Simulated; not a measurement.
Task: Li (bcc (W type), Im-3m) is relaxed with PBEsol (plane waves, PAW). What lattice parameters of the conventional cell result?

Result: a = 3.434 Å.

Measured, for comparison: a (Å) 3.449 [static lattice; 0 K; as given in Gábor I. Csonka, John P. Perdew, Adrienn Ruzsinszky et al., Physical Review B (2009), arXiv:0903.4037] against 3.434. The calculation is for a static lattice.

The cell was relaxed with PBEsol under the symmetry of its start.

Potentials: the later of the program's two PAW sets.
